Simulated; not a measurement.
# CH3+ (singlet): correlated methods under varied settings

What do other methods and options give for CH3+ (singlet) at this geometry, and how long do they take?

The runs use an electronic-structure code, Gaussian basis; the settings change from run to run.

15 further runs of the same task are left out: 5 that didn't finish, 10 set aside as unsound or not needed. Runs told in other sessions of the task aren't counted.

## Step 1: What is computed

The geometry is a PBE0/def2-TZVP stationary point (not a proven minimum) of the parent state, kept for this charge and spin.

4 atoms, charge 1, spin multiplicity 1.

Atoms are counted from 1 here; the program's logs count them from 0.

Bond lengths: C1–H2 1.080 Å, C1–H3 1.080 Å, C1–H4 1.080 Å. Angles: H2–C1–H3 120.0°, H2–C1–H4 120.0°, H3–C1–H4 120.0°.

## Step 2: MP2 on UHF/def2-TZVP

The input, in.yaml:

```yaml
crystal:
  periodic: [false, false, false]
  atoms:
    - {symbol: C, position_ang: [0.000000, 0.000000, 0.000000]}
    - {symbol: H, position_ang: [1.079931, 0.014026, -0.000321]}
    - {symbol: H, position_ang: [-0.552113, 0.928231, -0.002734]}
    - {symbol: H, position_ang: [-0.527818, -0.942256, 0.003055]}
basis:
  gaussian: {orbitals: def2-TZVP}
total_charge: 1
magnetization: {spin_polarized: true, initial_magnetization: 0}
correlation: {method: mp2, electrons: all}
```

Started as:

```bash
$ dft run in.yaml --threads 1 --pin off --events-out ev --progress --plain --max-ram 2393MiB
```

Output:

```text
Functional definition: HF
  name "HF"
  cite "Fock, Z. Phys. 61, 126 (1930) doi:10.1007/BF01340294"
  parent pbe
  exchange = exact_x
  correlation = 0
349 factors; integrals over basis functions are off by at most 1.4e-3 eV
mean field evaluation 1: about -1067.3888 eV, gradient 1.1e1 eV
mean field evaluation 2: about -1067.3878 eV, gradient 1.1e1 eV
mean field evaluation 4: about -1067.9797 eV, gradient 5.3e-1 eV
mean field evaluation 8: about -1067.9819 eV, gradient 3.7e-5 eV
mean field -1067.98186752 eV, -39.2476097273 hartree, gradient 3.0e-6 eV, S^2 0.000000; 0 other end points of the search recorded, 0 dependent functions left out
reference -1067.98186752 eV, -39.2476097273 hartree; 4, 4 occupied and 45, 45 virtual orbitals, 349 factors
second order -3.84228675 eV of doubles, -0.00000000 eV of singles
Total energy: -1071.82415427 eV, -39.3888111608 hartree
```

Run time: 0.15 s. Hardware: 1 thread of Arm Neoverse V1, shared host.

From the report: ⟨S²⟩ of the determinant 0.000 (pure singlet: 0.00).

## Step 3: CASCI(6,4)/6-31G

in.yaml, as its differences from that of step 2:

```diff
@@ -8,5 +8,5 @@
 basis:
-  gaussian: {orbitals: def2-TZVP}
+  gaussian: {orbitals: 6-31G}
 total_charge: 1
-magnetization: {spin_polarized: true, initial_magnetization: 0}
-correlation: {method: mp2, electrons: all}
+correlation: {active_space: {window: {electrons: 6, orbitals: 4}, fixed_orbitals: true}}
+output: {forces: true}
```

The command is unchanged.

Output, cut to the lines that bear on the results:

```text
Functional definition: HF
  name "HF"
  cite "Fock, Z. Phys. 61, 126 (1930) doi:10.1007/BF01340294"
  parent pbe
[...]
223 factors; integrals over basis functions are off by at most 2.9e-4 eV
[...]
mean field -1067.12715048 eV, -39.2161994555 hartree, gradient 2.9e-6 eV, S^2 0.000000; 0 other end points of the search recorded, 0 dependent functions left out
reference -1067.12715048 eV, -39.2161994555 hartree; 4, 4 occupied and 11, 11 virtual orbitals, 223 factors
state -1067.29447022 eV, -39.2223483423 hartree
[...]
Total energy: -1067.29447022 eV, -39.2223483423 hartree
Atom 0 at     0.000000     0.000000     0.000000 Å, force    -0.000007    -0.000000     0.000000 eV/Å
Atom 1 at     1.079931     0.014026    -0.000321 Å, force    -0.056717    -0.000737     0.000017 eV/Å
Atom 2 at    -0.552113     0.928231    -0.002734 Å, force     0.029000    -0.048758     0.000144 eV/Å
Atom 3 at    -0.527818    -0.942256     0.003055 Å, force     0.027724     0.049495    -0.000160 eV/Å
Dipole moment:    -0.000000    -0.000000     0.000000 e Å
```

Wall time 0.09 s (1 thread of Arm Neoverse V1, shared host).

From the report: 6 determinants; active occupations 2.00, 2.00, 1.99, 0.01.

## Step 4: HF/def2-SVP

in.yaml, as its differences from that of step 3:

```diff
@@ -8,5 +8,7 @@
 basis:
-  gaussian: {orbitals: 6-31G}
+  gaussian: {orbitals: def2-SVP}
 total_charge: 1
-correlation: {active_space: {window: {electrons: 6, orbitals: 4}, fixed_orbitals: true}}
-output: {forces: true}
+magnetization: {spin_polarized: false}
+hamiltonian: {xc: hf}
+scf: {lower_state_search: light}
+output: {orbitals: {seedname: orbitals}}
```

Same command.

Output:

```text
Functional definition: HF
  name "HF"
  cite "Fock, Z. Phys. 61, 126 (1930) doi:10.1007/BF01340294"
  parent pbe
  exchange = exact_x
  correlation = 0
306 factors; integrals over basis functions are off by at most 1.3e-3 eV
mean field evaluation 1: about -1066.3149 eV, gradient 1.2e1 eV
mean field evaluation 2: about -1066.3133 eV, gradient 1.2e1 eV
mean field evaluation 4: about -1066.7362 eV, gradient 5.5e-1 eV
mean field evaluation 8: about -1066.7372 eV, gradient 1.6e-5 eV
mean field -1066.73715224 eV, -39.2018672843 hartree, gradient 2.2e-5 eV, S^2 0.000000; 0 other end points of the search recorded, 0 dependent functions left out
reference -1066.73715224 eV, -39.2018672843 hartree; 4, 4 occupied and 25, 25 virtual orbitals, 306 factors
Total energy: -1066.73715224 eV, -39.2018672843 hartree
```

Run time: 0.09 s. Hardware: 1 thread of Arm Neoverse V1, shared host.

## Step 5: NEVPT2(4,4)/6-31G

in.yaml, as its differences from that of step 4:

```diff
@@ -8,7 +8,5 @@
 basis:
-  gaussian: {orbitals: def2-SVP}
+  gaussian: {orbitals: 6-31G}
 total_charge: 1
-magnetization: {spin_polarized: false}
-hamiltonian: {xc: hf}
-scf: {lower_state_search: light}
-output: {orbitals: {seedname: orbitals}}
+correlation: {method: sc_nevpt2, electrons: outside_noble_gas, active_space: {window: {electrons: 4, orbitals: 4}, states: [{multiplicity: 1, weights: [0.5, 0.5]}]}}
+output: {forces: true}
```

The command is unchanged.

Output, cut to the lines that bear on the results:

```text
Functional definition: HF
  name "HF"
  cite "Fock, Z. Phys. 61, 126 (1930) doi:10.1007/BF01340294"
  parent pbe
[...]
336 factors; integrals over basis functions are off by at most 9.0e-8 eV
[...]
mean field -1067.12706291 eV, -39.2161962373 hartree, gradient 3.0e-6 eV, S^2 0.000000; 0 other end points of the search recorded, 0 dependent functions left out
reference -1067.12706291 eV, -39.2161962373 hartree; 4, 4 occupied and 11, 11 virtual orbitals, 336 factors
state -1067.72225958 eV, -39.2380693113 hartree
state -1061.31277040 eV, -39.0025249286 hartree
state -1067.72225958 eV, -39.2380693113 hartree; corrected -1069.00084434 eV, -39.2850564349 hartree
state -1061.31277040 eV, -39.0025249286 hartree; corrected -1062.75802859 eV, -39.0556371873 hartree
[...]
Total energy: -1065.87943647 eV, -39.1703468111 hartree
Atom 0 at     0.000000     0.000000     0.000000 Å, force    -4.068782    -0.052845     0.001209 eV/Å
Atom 1 at     1.079931     0.014026    -0.000321 Å, force     3.108870     0.040377    -0.000924 eV/Å
Atom 2 at    -0.552113     0.928231    -0.002734 Å, force     0.462574     1.344510    -0.004285 eV/Å
Atom 3 at    -0.527818    -0.942256     0.003055 Å, force     0.497339    -1.332043     0.003999 eV/Å
Dipole moment:     0.059390     0.000771    -0.000018 e Å
```

It took 0.24 s on 1 thread of Arm Neoverse V1, shared host.

From the report: 18 determinants; active occupations (of the averaged states) 1.99, 1.49, 0.51, 0.02.

## Step 6: NEVPT2(2,2)/def2-SVP

The input, in.yaml:

```yaml
crystal:
  periodic: [false, false, false]
  atoms:
    - {symbol: C, position_ang: [0.000000, 0.000000, 0.000000]}
    - {symbol: H, position_ang: [1.079931, 0.014026, -0.000321]}
    - {symbol: H, position_ang: [-0.552113, 0.928231, -0.002734]}
    - {symbol: H, position_ang: [-0.527818, -0.942256, 0.003055]}
basis:
  gaussian: {orbitals: def2-SVP}
total_charge: 1
correlation: {method: sc_nevpt2, electrons: outside_noble_gas, active_space: {window: {electrons: 2, orbitals: 2}, states: [{multiplicity: 1, weights: [1, 1]}], root: 0}}
output: {forces: true}
```

Launched as before.

Output, cut to the lines that bear on the results:

```text
Functional definition: HF
  name "HF"
  cite "Fock, Z. Phys. 61, 126 (1930) doi:10.1007/BF01340294"
  parent pbe
[...]
524 factors; integrals over basis functions are off by at most 1.4e-7 eV
[...]
mean field -1066.73714071 eV, -39.2018668607 hartree, gradient 9.4e-6 eV, S^2 0.000000; 0 other end points of the search recorded, 0 dependent functions left out
reference -1066.73714071 eV, -39.2018668607 hartree; 4, 4 occupied and 25, 25 virtual orbitals, 524 factors
state -1066.70391746 eV, -39.2006459288 hartree
state -1060.26655491 eV, -38.9640772185 hartree
state -1066.70391746 eV, -39.2006459288 hartree; corrected -1069.57745157 eV, -39.3062463595 hartree
state -1060.26655491 eV, -38.9640772185 hartree; corrected -1063.47954953 eV, -39.0821525930 hartree
[...]
Total energy: -1069.57745157 eV, -39.3062463595 hartree
Atom 0 at     0.000000     0.000000     0.000000 Å, force     0.128562     0.001670    -0.000038 eV/Å
Atom 1 at     1.079931     0.014026    -0.000321 Å, force     0.532416     0.006915    -0.000158 eV/Å
Atom 2 at    -0.552113     0.928231    -0.002734 Å, force    -0.337979     0.572359    -0.001686 eV/Å
Atom 3 at    -0.527818    -0.942256     0.003055 Å, force    -0.322999    -0.580943     0.001883 eV/Å
Dipole moment:    -0.001316    -0.000017     0.000000 e Å
```

Wall time 0.39 s (1 thread of Arm Neoverse V1, shared host).

From the report: 2 determinants; active occupations (of the averaged states) 1.50, 0.50.

## Step 7: FCI/6-31G

The input, in.yaml:

```yaml
crystal:
  periodic: [false, false, false]
  atoms:
    - {symbol: C, position_ang: [0.000000, 0.000000, 0.000000]}
    - {symbol: H, position_ang: [1.079931, 0.014026, -0.000321]}
    - {symbol: H, position_ang: [-0.552113, 0.928231, -0.002734]}
    - {symbol: H, position_ang: [-0.527818, -0.942256, 0.003055]}
basis:
  gaussian: {orbitals: 6-31G}
total_charge: 1
hamiltonian: {pseudopotentials: {relativity: scalar}}
correlation: {method: fci, electrons: outside_noble_gas}
output: {forces: true}
```

Launched as before.

Output, cut to the lines that bear on the results:

```text
Functional definition: HF
  name "HF"
  cite "Fock, Z. Phys. 61, 126 (1930) doi:10.1007/BF01340294"
  parent pbe
[...]
336 factors; integrals over basis functions are off by at most 9.0e-8 eV
[...]
mean field -1067.51311193 eV, -39.2303832771 hartree, gradient 3.0e-6 eV, S^2 0.000000; 0 other end points of the search recorded, 0 dependent functions left out
1 core orbitals not correlated: weight in the atoms' cores, before any rotation towards them, 1.000 or more for the frozen orbitals, at most 0.000 for the correlated occupied ones
reference -1067.51311193 eV, -39.2303832771 hartree; 3, 3 occupied and 11, 11 virtual orbitals, 336 factors
state -1069.77593477 eV, -39.3135404828 hartree
[...]
Total energy: -1069.77593477 eV, -39.3135404828 hartree
Relativity: scalar
Atom 0 at     0.000000     0.000000     0.000000 Å, force    -0.000007    -0.000000     0.000000 eV/Å
Atom 1 at     1.079931     0.014026    -0.000321 Å, force     0.652631     0.008476    -0.000194 eV/Å
Atom 2 at    -0.552113     0.928231    -0.002734 Å, force    -0.333653     0.560946    -0.001652 eV/Å
Atom 3 at    -0.527818    -0.942256     0.003055 Å, force    -0.318971    -0.569422     0.001846 eV/Å
Dipole moment:    -0.000000    -0.000000     0.000000 e Å
```

Run time: 0.78 s. Hardware: 1 thread of Arm Neoverse V1, shared host.

From the report: 35,664 determinants, symmetry A1.

## Step 8: CISDTQ/STO-3G

in.yaml, as its differences from that of step 7:

```diff
@@ -8,6 +8,6 @@
 basis:
-  gaussian: {orbitals: 6-31G}
+  gaussian: {orbitals: STO-3G}
 total_charge: 1
 hamiltonian: {pseudopotentials: {relativity: scalar}}
-correlation: {method: fci, electrons: outside_noble_gas}
-output: {forces: true}
+correlation: {active_space: {ras: {orbitals: [3, 0, 4], electrons: 6, max_holes: 4, max_particles: 4}, fixed_orbitals: true}}
+accuracy: high
```

Launched as before.

Output:

```text
Functional definition: HF
  name "HF"
  cite "Fock, Z. Phys. 61, 126 (1930) doi:10.1007/BF01340294"
  parent pbe
  exchange = exact_x
  correlation = 0
108 factors; integrals over basis functions are off by at most 1.0e-8 eV
mean field evaluation 1: about -1055.2337 eV, gradient 7.0e0 eV
mean field evaluation 2: about -1055.2340 eV, gradient 6.9e0 eV
mean field evaluation 4: about -1055.4287 eV, gradient 2.5e-1 eV
mean field evaluation 8: about -1055.4288 eV, gradient 4.3e-6 eV
mean field -1055.42880794 eV, -38.7862932963 hartree, gradient 5.0e-9 eV, S^2 0.000000; 0 other end points of the search recorded, 0 dependent functions left out
reference -1055.42880794 eV, -38.7862932963 hartree; 4, 4 occupied and 4, 4 virtual orbitals, 108 factors
state -1056.97651329 eV, -38.8431704188 hartree
Total energy: -1056.97651329 eV, -38.8431704188 hartree
Relativity: scalar
```

Run time: 0.06 s. Hardware: 1 thread of Arm Neoverse V1, shared host.

From the report: 279 determinants.

## Step 9: CISDT/def2-mTZVP

The input, in.yaml:

```yaml
crystal:
  periodic: [false, false, false]
  atoms:
    - {symbol: C, position_ang: [0.000000, 0.000000, 0.000000]}
    - {symbol: H, position_ang: [1.079931, 0.014026, -0.000321]}
    - {symbol: H, position_ang: [-0.552113, 0.928231, -0.002734]}
    - {symbol: H, position_ang: [-0.527818, -0.942256, 0.003055]}
basis:
  gaussian: {orbitals: def2-mTZVP}
total_charge: 1
correlation: {active_space: {ras: {orbitals: [3, 0, 24], electrons: 6, max_holes: 3, max_particles: 3}, fixed_orbitals: true}}
```

Same command.

Output:

```text
Functional definition: HF
  name "HF"
  cite "Fock, Z. Phys. 61, 126 (1930) doi:10.1007/BF01340294"
  parent pbe
  exchange = exact_x
  correlation = 0
284 factors; integrals over basis functions are off by at most 1.3e-3 eV
mean field evaluation 1: about -1067.2217 eV, gradient 1.5e1 eV
mean field evaluation 2: about -1067.2172 eV, gradient 1.5e1 eV
mean field evaluation 4: about -1067.7849 eV, gradient 6.9e-1 eV
mean field evaluation 8: about -1067.7864 eV, gradient 8.0e-5 eV
mean field -1067.78644886 eV, -39.2404282239 hartree, gradient 1.9e-6 eV, S^2 0.000000; 0 other end points of the search recorded, 0 dependent functions left out
reference -1067.78644886 eV, -39.2404282239 hartree; 4, 4 occupied and 24, 24 virtual orbitals, 284 factors
state -1070.98085103 eV, -39.3578203385 hartree
Total energy: -1070.98085103 eV, -39.3578203385 hartree
```

Wall time 0.75 s (1 thread of Arm Neoverse V1, shared host).

From the report: 38,553 determinants.

## Step 10: CCSDTQ on UHF/6-31G

in.yaml, as its differences from that of step 9:

```diff
@@ -8,4 +8,6 @@
 basis:
-  gaussian: {orbitals: def2-mTZVP}
+  gaussian: {orbitals: 6-31G}
 total_charge: 1
-correlation: {active_space: {ras: {orbitals: [3, 0, 24], electrons: 6, max_holes: 3, max_particles: 3}, fixed_orbitals: true}}
+magnetization: {spin_polarized: true, initial_magnetization: 0}
+correlation: {method: ccsdtq, electrons: outside_noble_gas}
+accuracy: high
```

The command is unchanged.

Output, cut to the lines that bear on the results:

```text
Functional definition: HF
  name "HF"
  cite "Fock, Z. Phys. 61, 126 (1930) doi:10.1007/BF01340294"
  parent pbe
[...]
348 factors; integrals over basis functions are off by at most 2.7e-9 eV
[...]
mean field -1067.12706292 eV, -39.2161962376 hartree, gradient 6.9e-9 eV, S^2 0.000000; 1 other end points of the search recorded, 0 dependent functions left out
1 core orbitals not correlated: weight in the atoms' cores, before any rotation towards them, 1.000 or more for the frozen orbitals, at most 0.000 for the correlated occupied ones
reference -1067.12706292 eV, -39.2161962376 hartree; 3, 3 occupied and 11, 11 virtual orbitals, 348 factors
second order -1.76269030 eV of doubles, -0.00000000 eV of singles
cycle   1  -2.10461847 eV  change   -3.4e-1 eV  update   3.7e-2
[...]
cycle  17  -2.26255196 eV  change  -4.2e-10 eV  update  2.2e-10
Total energy: -1069.38961488 eV, -39.2993434886 hartree
```

Wall time 10 s (1 thread of Arm Neoverse V1, shared host).

From the report: ⟨S²⟩ of the determinant 0.000 (pure singlet: 0.00); correlation -2.2626 eV; T1 0.004; largest double amplitude 0.07.

## Step 11: The runs in one table

Where basis and cores are those of an earlier FCI/6-31G run (-1069.3897 eV), and the records show the same count of frozen orbitals and kind of state, the miss against it is given; a blank cell means that this couldn't be shown.

```csv
level,correlated,functions,energy (eV),from FCI (meV),time
MP2 on UHF/def2-TZVP,all,49,-1071.8242,,0.15 s
"CASCI(6,4)/6-31G",,15,-1067.2945,2095.2,0.09 s
HF/def2-SVP,,29,-1066.7372,,0.09 s
"NEVPT2(4,4)/6-31G (mean of several states)",outside noble gas,15,-1065.8794,,0.24 s
"NEVPT2(2,2)/def2-SVP (lowest root of an average)",outside noble gas,29,-1069.5775,,0.39 s
FCI/6-31G (relativity set),outside noble gas,15,-1069.7759,,0.78 s
CISDTQ/STO-3G (relativity set),outside noble gas,8,-1056.9765,,0.06 s
CISDT/def2-mTZVP,outside noble gas,28,-1070.9809,,0.75 s
CCSDTQ on UHF/6-31G,outside noble gas,15,-1069.3896,0.0,10 s
```

## Step 12: What came out

```
quantity                                   value
    runs                                       9
quickest  CISDTQ/STO-3G (relativity set), 0.06 s
 slowest               CCSDTQ on UHF/6-31G, 10 s
```

**Reading.** Total energies in different bases, with other cores or another treatment of relativity can't be set against each other. CCSDTQ on UHF/6-31G took 175 times as long as CISDTQ/STO-3G (relativity set); the jobs differ in more than the method. Hartree-Fock, CASSCF and CASCI lack dynamic correlation by design.
